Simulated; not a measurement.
# BHS (singlet): trial inputs and their diagnosis at distance B1–H3 = 1.291 Å

2 inputs are run for BHS (singlet) as typed; the log has to tell whether the result can be used and what must change.

The runs use an electronic-structure code, Gaussian basis; the settings change from run to run.

16 further runs of the same task are left out: 12 that didn't finish, 4 set aside as unsound or not needed.

### Step 1. What is computed

The geometry derives from a PBE0/def2-TZVP stationary point (not a proven minimum). One bond is set to the value named and the two fragments are kept rigid.

3 atoms, charge 0, spin multiplicity 1.

Atoms are counted from 1 here; the program's logs count them from 0.

Bond lengths: B1–S2 1.598 Å, B1–H3 1.291 Å. Angles: S2–B1–H3 180.0°.

As a file:

```xyz
3
charge 0, multiplicity 1
B     0.0000    0.0000    0.1023
S     0.0000    0.0000   -1.4955
H     0.0000    0.0000    1.3933
```

### Step 2. Input 1

in.yaml

```yaml
crystal:
  periodic: [false, false, false]
  atoms:
    - {symbol: B, position_ang: [0.000000, 0.000000, 0.102267]}
    - {symbol: S, position_ang: [0.000000, 0.000000, -1.495533]}
    - {symbol: H, position_ang: [0.000000, 0.000000, 1.393267]}
basis:
  gaussian: {orbitals: STO-3G}
magnetization: {spin_polarized: false}
correlation: {method: ccsd(t), electrons: outside_noble_gas}
output: {forces: true}
```

Started as:

```sh
> dft run in.yaml --threads 1 --pin off --events-out ev --progress --plain --max-ram 2393MiB
```

What it wrote:

```text
Error: YAML parse error: error: line 10 column 23: unknown variant `ccsd(t)`, expected one of mp2, rpa, ccsd, ccsd_t, bccd, bccd_t, ccsdt, ccsdt_q, ccsdt_q_b, ccsdtq, fci, sc_nevpt2, fic_nevpt4_sd, fic_mrcisd_q, fic_mrcisd_q_relaxed
  --> <input>:10:23
   |
 8 |   gaussian: {orbitals: STO-3G}
 9 | magnetization: {spin_polarized: false}
10 | correlation: {method: ccsd(t), electrons: outside_noble_gas}
   |                       ^ unknown variant `ccsd(t)`, expected one of mp2, rpa, ccsd, ccsd_t, bccd, bccd_t, ccsdt, ccsdt_q, ccsdt_q_b, ccsdtq, fci, sc_nevpt2, fic_nevpt4_sd, fic_mrcisd_q, fic_mrcisd_q_relaxed
11 | output: {forces: true}
   |
```

Wall time 0.03 s (1 thread of Arm Neoverse V2, shared host).

Diagnosis: The run was refused. The method's name isn't one that the program knows. Fix: name one from the list in the message.

### Step 3. Input 2

in.yaml

```yaml
crystal:
  periodic: [false, false, false]
  atoms:
    - {symbol: B, position_ang: [0.000000, 0.000000, 0.102267]}
    - {symbol: S, position_ang: [0.000000, 0.000000, -1.495533]}
    - {symbol: H, position_ang: [0.000000, 0.000000, 1.393267]}
basis:
  gaussian: {orbitals: def2-SVP}
correlation: {method: fic_mrcisd_q, electrons: all, active_space: {window: {electrons: 40, orbitals: 30}}}
accuracy: high
```

The command is unchanged.

What it wrote:

```text
Functional definition: HF
  name "HF"
  cite "Fock, Z. Phys. 61, 126 (1930) doi:10.1007/BF01340294"
  parent pbe
  exchange = exact_x
  correlation = 0
672 factors; integrals over basis functions are off by at most 3.5e-9 eV
mean field evaluation 1: about -11500.2576 eV, gradient 1.5e1 eV
mean field evaluation 2: about -11500.2602 eV, gradient 1.5e1 eV
mean field evaluation 4: about -11501.1782 eV, gradient 1.7e0 eV
mean field evaluation 8: about -11501.1949 eV, gradient 3.8e-4 eV
mean field -11501.19493930 eV, -422.6611182295 hartree, gradient 3.0e-8 eV, S^2 0.000000; 0 other end points of the search recorded, 0 dependent functions left out
reference -11501.19493930 eV, -422.6611182295 hartree; 11, 11 occupied and 26, 26 virtual orbitals, 672 factors
Error: 40 electrons in 30 orbitals form no window around the highest filled level of the reference
```

Wall time 0.27 s (1 thread of Arm Neoverse V2, shared host).

**Diagnosis.** The run stopped with an error. The active window can't be built from these electrons and orbitals. Cure: choose counts that fit the spin, the electrons and the basis.

### Step 4. Summary

```csv
input,level,ended,cause,time
1,'ccsd(t)'/STO-3G,refused,the method's name isn't one that the program knows,0.03 s
2,"MRCISD+Q(40,30)/def2-SVP",stopped by an error,the active window can't be built from these electrons and orbitals,0.27 s
```

1 refused, 1 stopped by an error.
